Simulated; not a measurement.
Problem. Cs (bcc (W type), space group No. 229) is relaxed with PBE+D3(BJ) (plane waves, PAW). What lattice parameters of the conventional cell result?

Solution. a = 6.040 Å.

Measured, for comparison: a (Å) 6.039 [static lattice; 0 K; as given in Gábor I. Csonka, John P. Perdew, Adrienn Ruzsinszky et al., Physical Review B (2009), arXiv:0903.4037] against 6.040. The calculation is for a static lattice.

Space group Im-3m (bcc (W type)). The cell was relaxed with PBE+D3(BJ) under the symmetry of its start. The pairwise dispersion correction was not fitted to metals. Scalar-relativistic: spin–orbit coupling is off unless named, which matters more the heavier the elements.

Potentials: the later of the program's two PAW sets.
